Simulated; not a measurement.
# CHB (singlet): the correlation ladder at distance B1–C2 = 4.024 Å, 6-31G

Aim: climb from Hartree-Fock through coupled cluster and multireference methods for CHB (singlet) at one geometry and basis, and see what each rung misses.

Computed with an electronic-structure code, Gaussian basis. Level: 6-31G, core rule «outside noble gas», up to 2 orbitals frozen.

To be run: UHF; CISD; CISDTQ; CCSDTQ on RHF; CASSCF and MRCISD+Q, 2 electrons in 2 orbitals; CASSCF and NEVPT2, 2 electrons in 2 orbitals; CASSCF and MRCISD+Q, 8 electrons in 9 orbitals; CASSCF and NEVPT2, 8 electrons in 9 orbitals; Full CI; Full CI in the symmetry of the determinant.

41 further runs of the same task are left out: 13 for a known fault of the program, 20 that didn't finish, 8 set aside as unsound or not needed.

### Step 1. What is computed

The geometry derives from a PBE0/def2-TZVP stationary point (not a proven minimum). One bond is set to the value named and the two fragments are kept rigid.

3 atoms, charge 0, spin multiplicity 1.

Atoms are counted from 1 here; the program's logs count them from 0.

Bond lengths: B1–H3 1.177 Å.

In the tables R marks a restricted determinant and U an unrestricted one; 'pair' is the active space of 2 electrons in 2 orbitals; 'valence' is the active space of 8 electrons in 9 orbitals; energies count from the table's Hartree-Fock row.

### Step 2. UHF

in.yaml reads:

```yaml
crystal:
  periodic: [false, false, false]
  atoms:
    - {symbol: B, position_ang: [0.000000, 0.000000, 0.948955]}
    - {symbol: C, position_ang: [0.000000, 0.000000, -3.075045]}
    - {symbol: H, position_ang: [0.000000, 0.000000, 2.126091]}
basis:
  gaussian: {orbitals: 6-31G}
magnetization: {spin_polarized: true, initial_magnetization: 0}
hamiltonian: {xc: hf}
output: {orbitals: {seedname: orbitals}}
```

Launch:

```console
dft run in.yaml --threads 1 --pin off --events-out ev --progress --plain --max-ram 2393MiB
```

Standard output:

```text
Functional definition: HF
  name "HF"
  cite "Fock, Z. Phys. 61, 126 (1930) doi:10.1007/BF01340294"
  parent pbe
  exchange = exact_x
  correlation = 0
285 factors; integrals over basis functions are off by at most 2.6e-4 eV
mean field evaluation 1: about -1705.4660 eV, gradient 7.1e0 eV
mean field evaluation 2: about -1705.4640 eV, gradient 7.1e0 eV
mean field evaluation 4: about -1706.1082 eV, gradient 4.1e-1 eV
mean field evaluation 8: about -1706.1098 eV, gradient 1.2e-4 eV
mean field evaluation 16: about -1706.2064 eV, gradient 5.6e-1 eV
mean field evaluation 32: about -1707.8839 eV, gradient 4.2e-6 eV
mean field evaluation 64: about -1706.7577 eV, gradient 2.1e0 eV
mean field evaluation 96: about -1708.3168 eV, gradient 2.3e-3 eV
mean field evaluation 128: about -1708.3164 eV, gradient 3.5e-2 eV
mean field evaluation 160: about -1708.3120 eV, gradient 1.6e-3 eV
mean field evaluation 192: about -1708.3109 eV, gradient 2.3e-6 eV
mean field evaluation 224: about -1707.9294 eV, gradient 4.2e0 eV
mean field evaluation 256: about -1707.8048 eV, gradient 5.6e-1 eV
mean field -1708.31681834 eV, -62.7794851352 hartree, gradient 2.0e-6 eV, S^2 1.998900; 13 other end points of the search recorded, 0 dependent functions left out
reference -1708.31681834 eV, -62.7794851352 hartree; 6, 6 occupied and 14, 14 virtual orbitals, 285 factors
Total energy: -1708.31681834 eV, -62.7794851352 hartree
```

It took 0.51 s on 1 thread of Arm Neoverse V1, shared host.

From the report: ⟨S²⟩ of the determinant 1.999 (pure singlet: 0.00). The determinant is far from a pure spin state, so its energy mixes those of several spin states (harmless only where they are near-degenerate, as at dissociation).

The unrestricted solution breaks the spin symmetry, so the restricted determinant is unstable here.

### Step 3. CISD

in.yaml: that of step 2 with these lines changed.

```diff
@@ -8,4 +8,2 @@
   gaussian: {orbitals: 6-31G}
-magnetization: {spin_polarized: true, initial_magnetization: 0}
-hamiltonian: {xc: hf}
-output: {orbitals: {seedname: orbitals}}
+correlation: {active_space: {ras: {orbitals: [4, 0, 14], electrons: 8, max_holes: 2, max_particles: 2}, fixed_orbitals: true}}
```

The command is unchanged.

Standard output:

```text
Functional definition: HF
  name "HF"
  cite "Fock, Z. Phys. 61, 126 (1930) doi:10.1007/BF01340294"
  parent pbe
  exchange = exact_x
  correlation = 0
285 factors; integrals over basis functions are off by at most 2.6e-4 eV
mean field evaluation 1: about -1705.4660 eV, gradient 1.0e1 eV
mean field evaluation 2: about -1705.4640 eV, gradient 1.0e1 eV
mean field evaluation 4: about -1706.1082 eV, gradient 5.8e-1 eV
mean field evaluation 8: about -1706.1098 eV, gradient 1.7e-4 eV
mean field evaluation 16: about -1706.1098 eV, gradient 1.6e-6 eV
mean field evaluation 32: about -1706.0311 eV, gradient 2.9e-1 eV
mean field -1706.10977449 eV, -62.6983777699 hartree, gradient 1.6e-6 eV, S^2 0.000000; 8 other end points of the search recorded, 0 dependent functions left out
reference -1706.10977449 eV, -62.6983777699 hartree; 6, 6 occupied and 14, 14 virtual orbitals, 285 factors
state -1709.12800033 eV, -62.8092955235 hartree
Total energy: -1709.12800033 eV, -62.8092955235 hartree
```

It took 0.45 s on 1 thread of Arm Neoverse V1, shared host.

From the report: 1,347 determinants.

### Step 4. CISDTQ

in.yaml: that of step 3 with these lines changed.

```diff
@@ -8,2 +8,2 @@
   gaussian: {orbitals: 6-31G}
-correlation: {active_space: {ras: {orbitals: [4, 0, 14], electrons: 8, max_holes: 2, max_particles: 2}, fixed_orbitals: true}}
+correlation: {active_space: {ras: {orbitals: [4, 0, 14], electrons: 8, max_holes: 4, max_particles: 4}, fixed_orbitals: true}}
```

Launched as before.

Standard output:

```text
Functional definition: HF
  name "HF"
  cite "Fock, Z. Phys. 61, 126 (1930) doi:10.1007/BF01340294"
  parent pbe
  exchange = exact_x
  correlation = 0
285 factors; integrals over basis functions are off by at most 2.6e-4 eV
mean field evaluation 1: about -1705.4660 eV, gradient 1.0e1 eV
mean field evaluation 2: about -1705.4640 eV, gradient 1.0e1 eV
mean field evaluation 4: about -1706.1082 eV, gradient 5.8e-1 eV
mean field evaluation 8: about -1706.1098 eV, gradient 1.7e-4 eV
mean field evaluation 16: about -1706.1098 eV, gradient 1.6e-6 eV
mean field evaluation 32: about -1706.0311 eV, gradient 2.9e-1 eV
mean field -1706.10977449 eV, -62.6983777699 hartree, gradient 1.6e-6 eV, S^2 0.000000; 8 other end points of the search recorded, 0 dependent functions left out
reference -1706.10977449 eV, -62.6983777699 hartree; 6, 6 occupied and 14, 14 virtual orbitals, 285 factors
state -1710.17269619 eV, -62.8476873881 hartree
Total energy: -1710.17269619 eV, -62.8476873881 hartree
```

It took 3.2 s on 1 thread of Arm Neoverse V1, shared host.

From the report: 131,504 determinants.

### Step 5. CCSDTQ on RHF

in.yaml: that of step 4 with these lines changed.

```diff
@@ -8,2 +8,3 @@
   gaussian: {orbitals: 6-31G}
-correlation: {active_space: {ras: {orbitals: [4, 0, 14], electrons: 8, max_holes: 4, max_particles: 4}, fixed_orbitals: true}}
+magnetization: {spin_polarized: false}
+correlation: {method: ccsdtq, electrons: outside_noble_gas}
```

Same command.

Standard output:

```text
Functional definition: HF
  name "HF"
  cite "Fock, Z. Phys. 61, 126 (1930) doi:10.1007/BF01340294"
  parent pbe
  exchange = exact_x
  correlation = 0
436 factors; integrals over basis functions are off by at most 8.6e-8 eV
mean field evaluation 1: about -1705.4660 eV, gradient 1.0e1 eV
mean field evaluation 2: about -1705.4640 eV, gradient 1.0e1 eV
mean field evaluation 4: about -1706.1083 eV, gradient 5.8e-1 eV
mean field evaluation 8: about -1706.1098 eV, gradient 1.7e-4 eV
mean field evaluation 16: about -1702.1558 eV, gradient 2.3e1 eV
mean field evaluation 32: about -1705.9631 eV, gradient 1.3e-1 eV
mean field evaluation 64: about -1705.9491 eV, gradient 4.5e-6 eV
mean field evaluation 96: about -1705.9491 eV, gradient 1.4e-2 eV
mean field evaluation 128: about -1699.9008 eV, gradient 8.6e-3 eV
mean field -1706.10977206 eV, -62.6983776806 hartree, gradient 1.6e-6 eV, S^2 0.000000; 8 other end points of the search recorded, 0 dependent functions left out; unrestricted orbitals would lower it
determinant -1706.10977206 eV, -62.6983776806 hartree, with singles and doubles -1709.40532719 eV, -62.8194870976 hartree
determinant -1705.94906558 eV, -62.6924718263 hartree, with singles and doubles -1709.28707810 eV, -62.8151415239 hartree
determinant -1706.10977206 eV, -62.6983776806 hartree, with singles and doubles -1709.46822564 eV, -62.8217985729 hartree
determinant -1705.94906558 eV, -62.6924718263 hartree, with singles and doubles -1709.36494138 eV, -62.8180029464 hartree
unrestricted determinant -1707.88394602 eV, -62.7635773710 hartree, S^2 1.4651
2 core orbitals not correlated: weight in the atoms' cores, before any rotation towards them, 1.000 or more for the frozen orbitals, at most 0.000 for the correlated occupied ones
[... 1 line left out ...]
second order -2.03073606 eV of doubles, -0.00000000 eV of singles
[... 339 lines left out ...]
the amplitudes didn't converge, or were refused; trying again from the screening CCSD amplitudes
[... 322 lines left out ...]
Error: not converged in 300 cycles: update norm 2.654e-5, energy change -4.458e-9 eV, smallest ratio of the change in the update to the step in singles and doubles: 2.5e-3
```

Wall time 3.1 min (1 thread of Arm Neoverse V1, shared host).

The run did not converge; it gives no energy for the table.

### Step 6. CASSCF and MRCISD+Q, 2 electrons in 2 orbitals

in.yaml: that of step 5 with these lines changed.

```diff
@@ -8,3 +8,2 @@
   gaussian: {orbitals: 6-31G}
-magnetization: {spin_polarized: false}
-correlation: {method: ccsdtq, electrons: outside_noble_gas}
+correlation: {method: fic_mrcisd_q, electrons: outside_noble_gas, active_space: {window: {electrons: 2, orbitals: 2}}}
```

The command is unchanged.


```text
Functional definition: HF
  name "HF"
  cite "Fock, Z. Phys. 61, 126 (1930) doi:10.1007/BF01340294"
  parent pbe
[...]
285 factors; integrals over basis functions are off by at most 2.6e-4 eV
[...]
mean field -1706.10977449 eV, -62.6983777699 hartree, gradient 1.6e-6 eV, S^2 0.000000; 8 other end points of the search recorded, 0 dependent functions left out; unrestricted orbitals would lower it
reference -1706.10977449 eV, -62.6983777699 hartree; 6, 6 occupied and 14, 14 virtual orbitals, 285 factors
state -1706.90529899 eV, -62.7276127560 hartree
contracted CI cycle   1: correlation 0.00000000 eV, 0.0000000000 hartree, residual 9.87e0 eV
contracted CI cycle   2: correlation -2.41800815 eV, -0.0888601605 hartree, residual 2.02e0 eV
contracted CI cycle   3: correlation -2.54660868 eV, -0.0935861430 hartree, residual 4.64e-1 eV
[...]
contracted CI cycle  16: correlation -2.58583256 eV, -0.0950275939 hartree, residual 9.19e-3 eV
contracted CI cycle  17: correlation -2.58583696 eV, -0.0950277556 hartree, residual 8.80e-3 eV
contracted CI cycle  18: correlation -2.58584072 eV, -0.0950278937 hartree, residual 8.44e-3 eV
contracted CI cycle  19: correlation -2.58584445 eV, -0.0950280306 hartree, residual 7.52e-3 eV
contracted CI cycle  20: correlation -2.58584758 eV, -0.0950281458 hartree, residual 5.80e-3 eV
contracted CI cycle  21: correlation -2.58584858 eV, -0.0950281827 hartree, residual 2.34e-3 eV
contracted CI cycle  22: correlation -2.58584870 eV, -0.0950281869 hartree, residual 6.28e-4 eV
contracted CI cycle  23: correlation -2.58584871 eV, -0.0950281872 hartree, residual 2.11e-4 eV
state -1706.62401460 eV, -62.7172757453 hartree; corrected -1709.52354798 eV, -62.8238316314 hartree
state -1706.90529899 eV, -62.7276127560 hartree; corrected -1709.70513709 eV, -62.8305049085 hartree
[...]
Total energy: -1709.70513709 eV, -62.8305049085 hartree
```

Wall time 0.79 s (1 thread of Arm Neoverse V1, shared host).

From the report: 2 determinants; active occupations 1.00, 1.00.

(Part 1 of 2 ends here.)
